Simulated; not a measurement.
Band gap of 1T (CdI2-type) HfS2 at the PBE-D3(BJ) cell as the share of exact exchange is varied in the screened HSE06 form (plane-wave PAW, no spin–orbit coupling; the standard share is 25 %).

```
exact exchange (%)  gap (eV)
------------------  --------
10                      1.16
20                      1.49
35                      2.01
50                      2.57
```

Where the gap is open it grows by about 0.35 eV for each 10 % of exact exchange.

The reference gap, 1.8 eV (measured, temperature not stated, not corrected to a static lattice, fundamental, indirect, our sources range from 1.80 to 1.96; as tabulated in Rybak et al. (2022), arXiv:2210.12074), is met at about 29 %; that share is tuned to the measurement and also absorbs what the calculation leaves out.
